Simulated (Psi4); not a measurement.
**CH3N (methanimine): a chain of runs**

Wanted: a structure relaxation (PBE0/def2-SVP), then vibrational wavenumbers, then the energy (MP2/def2-TZVPP) of CH3N (methanimine). 

The results are computed with Psi4 1.11.

**The experiment to reproduce.**

NIST CCCBDB quotes, for the gas: dipole moment 2 D.

The results are compared with them further down.

## (1) The molecule

CH3N: 5 atoms, total charge 0, spin state singlet. As SMILES, `C=N`. The coordinates come from a PBE0-D4/def2-TZVP relaxation. The run starts from this shape.

Bond lengths: C1–N2 1.261 Å, C1–H3 1.096 Å, C1–H4 1.092 Å, N2–H5 1.021 Å. Angles: C1–N2–H5 111.0°, N2–C1–H3 124.9°, N2–C1–H4 118.8°, H3–C1–H4 116.3°.

## (2) A geometry optimisation at PBE0/def2-SVP (density fitting) (run 1)

Input file calc.py:

```python
import psi4

psi4.set_memory('1600 MB')
psi4.set_num_threads(1)
psi4.set_output_file('run.log', False)

geom = psi4.geometry("""
C     -0.037200    -0.386500     0.038000
N      0.623200     0.654300    -0.225900
H     -1.090200    -0.400600     0.342700
H      0.457500    -1.356900    -0.036200
H      0.046700     1.489800    -0.118600
units angstrom
symmetry c1
""")

psi4.set_options({
    'basis': 'def2-SVP',
    'geom_maxiter': 60,
})

result = psi4.optimize('pbe0')
print('E =', round(result, 9))
print(geom.to_string(dtype='xyz', units='Angstrom'))
```

Command:

```sh
$ python calc.py
```

run.log:

```text
[...]
  Running in c1 symmetry.
[...]
  Nuclear repulsion =   33.051917185351492
[...]
  Multiplicity = 1
[...]
  Nalpha       = 8
  Nbeta        = 8
[...]
    Number of basis functions: 43
[...]
WARNING  [psi4.optking.displace:429] 	Best geometry has RMS(Delta(q)) = 3.01e-09
[...]
   @DF-RKS iter   0:   -94.44115162470057   -9.44412e+01   4.82402e-05
[...]
   @DF-RKS iter   6:   -94.44091242040292   -3.16902e-12   5.29842e-09 DIIS
[...]
  @DF-RKS Final Energy:   -94.44091242040292
   => Energetics <=
    Nuclear Repulsion Energy =             32.8943452071835623
    One-Electron Energy =                -191.8771496808690529
    Two-Electron Energy =                  74.6160990985209907
    DFT Exchange-Correlation Energy =     -10.0742070452384205
    Empirical Dispersion Energy =           0.0000000000000000
    VV10 Nonlocal Energy =                  0.0000000000000000
    Total Energy =                        -94.4409124204029240
[...]
 Multipole Moments:
 ------------------------------------------------------------------------------------
     Multipole            Electronic (a.u.)      Nuclear  (a.u.)        Total (a.u.)
 ------------------------------------------------------------------------------------
 L = 1.  Multiply by 2.5417464519 to convert [e a0] to [Debye]
 Dipole X            :          0.5940401           -1.3174200           -0.7233799
 Dipole Y            :          0.5759096           -0.6822145           -0.1063049
 Dipole Z            :         -0.2119872            0.4281222            0.2161350
 Magnitude           :                                                    0.7624261
[...]
  -Total Gradient:
     Atom            X                  Y                   Z
    ------   -----------------  -----------------  -----------------
       1       -0.000125667753    -0.000100159886     0.000038200081
       2        0.000099612294     0.000031246982    -0.000029077797
       3       -0.000040433532     0.000086060019     0.000007459936
       4        0.000100020190     0.000042871519    -0.000030301881
       5       -0.000033220993    -0.000059522114     0.000013594835
[...]
    Final optimized geometry and variables:
    Molecular point group: c1
    Full point group: C1
    Geometry (in Angstrom), charge = 0, multiplicity = 1:
    C           -0.303640448164    -0.533022752577     0.125175766593
    N            0.361266932502     0.509038026503    -0.140106652944
    H           -1.366735946693    -0.552460569025     0.433176242813
    H            0.188767852084    -1.516807827232     0.052599685919
    H           -0.226206407855     1.343126355864    -0.029531426097
```

The script printed:

```text
Optimizer: Optimization complete!
E = -94.44091242
5
0 1 CH3N
C                    -0.303640448164    -0.533022752577     0.125175766593
N                     0.361266932502     0.509038026503    -0.140106652944
H                    -1.366735946693    -0.552460569025     0.433176242813
H                     0.188767852084    -1.516807827232     0.052599685919
H                    -0.226206407855     1.343126355864    -0.029531426097
```

Wall time 14 s (1 thread of Intel Xeon Platinum 8259CL at 2.50GHz (Skylake/Cascade Lake), shared host); peak memory 0.37 GiB.

The path in brief:

| step | energy from the first frame kept (eV) | largest force (eV/Å) |
| --- | --- | --- |
| 0 | 0.0000 | 0.3778 |
| 1 | -0.0056 | 0.0544 |
| 2 | -0.0057 | 0.0085 |

After the run. Bond lengths: C1–N2 1.264 Å, C1–H3 1.107 Å, C1–H4 1.103 Å, N2–H5 1.026 Å. Angles: C1–N2–H5 110.3°, N2–C1–H3 125.3°, N2–C1–H4 119.1°, H3–C1–H4 115.6°.

## (3) Vibrational wavenumbers at PBE0/def2-SVP (density fitting) (run 2)

Input file job.in:

```
memory 1600 MB

molecule {
  C     -0.038720    -0.386453     0.038430
  N      0.626188     0.655608    -0.226852
  H     -1.101815    -0.405891     0.346431
  H      0.453688    -1.370238    -0.034146
  H      0.038714     1.489696    -0.116277
  symmetry c1
}

set globals {
  t 298.15
  rotational_symmetry_number 1
}

e, wfn = frequencies("pbe0/def2-SVP", return_wfn=True)
print_variables()
```

Command:

```sh
$ psi4 -i job.in -o job.out -n 1
```

job.out:

```text
[...]
  Running in c1 symmetry.
[...]
  Nuclear repulsion =   32.894340264448743
[...]
  Multiplicity = 1
[...]
  Nalpha       = 8
  Nbeta        = 8
[...]
    Number of basis functions: 43
[...]
   @DF-RKS iter   1:   -94.30445718977118   -3.24221e-01   1.20332e-02 DIIS/ADIIS
[...]
   @DF-RKS iter  10:   -94.44091236716061   -7.24754e-13   3.28207e-09 DIIS
[...]
    Orbital Energies [Eh]
    ---------------------
    Doubly Occupied:
       1A    -14.386947     2A    -10.281077     3A     -0.921819
       4A     -0.629122     5A     -0.514675     6A     -0.438716
       7A     -0.347591     8A     -0.278080
[...]
  @DF-RKS Final Energy:   -94.44091236716061
   => Energetics <=
    Nuclear Repulsion Energy =             32.8950735753834707
    One-Electron Energy =                -191.8784644376294182
    Two-Electron Energy =                  74.6167656700104232
    DFT Exchange-Correlation Energy =     -10.0742871749250806
    Empirical Dispersion Energy =           0.0000000000000000
    VV10 Nonlocal Energy =                  0.0000000000000000
    Total Energy =                        -94.4409123671606068
[...]
  -Total Gradient:
     Atom            X                  Y                   Z
    ------   -----------------  -----------------  -----------------
       1       -0.000069190790    -0.000212657573    -0.000139872197
       2       -0.000018431305     0.000213668296     0.000102069975
       3       -0.000005648477     0.000067224039     0.000076965387
       4        0.000019771808     0.000087989559     0.000016920488
       5        0.000073826452    -0.000155754320    -0.000056222462
[...]
  ==> Harmonic Vibrational Analysis <==
[...]
  Freq [cm^-1]                1067.3788           1098.3695           1174.4061
[...]
  IR activ [km/mol]            36.3895             15.8112             43.5750
[...]
  Freq [cm^-1]                1358.5548           1485.9359           1765.9766
[...]
  IR activ [km/mol]            42.4014              5.9734             28.6000
[...]
  Freq [cm^-1]                3034.2812           3143.3347           3482.4958
[...]
  IR activ [km/mol]            43.0152             33.2970              0.2372
[...]
  Total E_0, Enthalpy at 0 [K]                                                          -94.40079222 [Eh]
[...]
  Total H, Enthalpy at  298.15 [K]                                                      -94.39692784 [Eh]
[...]
  Total G, Gibbs energy at  298.15 [K]                                                  -94.42270929 [Eh]
[...]
```

Run time: 100 s. Hardware: 1 thread of Intel Xeon Platinum 8259CL at 2.50GHz (Skylake/Cascade Lake), shared host; peak memory 0.36 GiB.

## (4) The energy at MP2/def2-TZVPP (density fitting, density fitting for correlation) (run 3)

Input file calc.py:

```python
import psi4

psi4.set_memory('1600 MB')
psi4.set_num_threads(1)
psi4.core.set_output_file('run.log', False)

molecule = psi4.geometry("""
0 1
C
N 1 1.264266
H 1 1.106984 2 125.30495
H 1 1.102527 3 115.56644 2 179.99676
H 2 1.026185 1 110.25842 4 -179.99885
""")

psi4.set_options({
    'basis': 'def2-TZVPP',
    'num_frozen_docc': 2,
})

e = psi4.energy('mp2')
print('E =', round(e, 9))
```

Command:

```sh
$ python calc.py
```

run.log:

```text
[...]
  Running in c1 symmetry.
[...]
  Nuclear repulsion =   32.894338046856404
[...]
  Multiplicity = 1
[...]
  Nalpha       = 8
  Nbeta        = 8
[...]
    Number of basis functions: 104
[...]
   @DF-RHF iter   1:   -94.00104584346172   -6.86326e-01   3.56691e-03 DIIS/ADIIS
[...]
   @DF-RHF iter  11:   -94.07073217187325   -1.47509e-11   5.27726e-09 DIIS
[...]
    Orbital Energies [Eh]
    ---------------------
    Doubly Occupied:
       1A    -15.564203     2A    -11.285650     3A     -1.211285
       4A     -0.839543     5A     -0.683448     6A     -0.601874
       7A     -0.452590     8A     -0.430598
[...]
  @DF-RHF Final Energy:   -94.07073217187325
   => Energetics <=
    Nuclear Repulsion Energy =             32.8943380468564044
    One-Electron Energy =                -191.7917562128338886
    Two-Electron Energy =                  64.8266859941042384
    Total Energy =                        -94.0707321718732459
[...]
 Multipole Moments:
 ------------------------------------------------------------------------------------
     Multipole            Electronic (a.u.)      Nuclear  (a.u.)        Total (a.u.)
 ------------------------------------------------------------------------------------
 L = 1.  Multiply by 2.5417464519 to convert [e a0] to [Debye]
 Dipole X            :          0.0000240           -0.0000162            0.0000078
 Dipole Y            :         -0.1840855            0.7584590            0.5743736
 Dipole Z            :          0.6822614           -1.3450069           -0.6627455
 Magnitude           :                                                    0.8770044
[...]
```

On the terminal:

```text
E = -94.440933351
```

It took 2.9 s on 1 thread of Intel Xeon Platinum 8259CL at 2.50GHz (Skylake/Cascade Lake), shared host; peak memory 0.21 GiB.

## (5) Summary of results

| quantity | value |
| --- | --- |
| run 1, PBE0/def2-SVP: total energy at the end | -94.44091 Eh |
| run 1, PBE0/def2-SVP: dipole moment | 1.94 D |
| run 1, PBE0/def2-SVP: HOMO energy | -7.57 eV |
| run 1, PBE0/def2-SVP: LUMO energy | -0.15 eV |
| run 1, PBE0/def2-SVP: HOMO–LUMO gap | 7.42 eV |
| run 2, PBE0/def2-SVP: lowest harmonic wavenumber | 1067 cm⁻¹ |
| run 2, PBE0/def2-SVP: highest harmonic wavenumber | 3482 cm⁻¹ |
| run 2, PBE0/def2-SVP: zero-point energy | 105.3 kJ/mol |
| run 2, PBE0/def2-SVP: ideal-gas entropy at 298.15 K (symmetry number 1 as used) | 54.3 cal/(mol K) |
| run 3, MP2/def2-TZVPP: total energy | -94.44093 Eh |
| run 3, MP2/def2-TZVPP: HOMO energy (Hartree–Fock orbitals) | -11.72 eV |
| run 3, MP2/def2-TZVPP: LUMO energy (Hartree–Fock orbitals) | 3.65 eV |
| run 3, MP2/def2-TZVPP: HOMO–LUMO gap (Hartree–Fock orbitals) | 15.37 eV |
| run 3, MP2/def2-TZVPP: correlation energy (2 core orbitals frozen) | -370.2 mEh |

In words: The optimisation (run 1, PBE0/def2-SVP) took 3 steps and changed the energy by -0.006 eV. All 9 modes (run 2, PBE0/def2-SVP) are real, so the shape is a minimum at this level. At PBE0/def2-SVP: Experiment gives 2.00 D for the dipole moment (NIST CCCBDB), so the computed value is 0.06 D (3 %) too low.
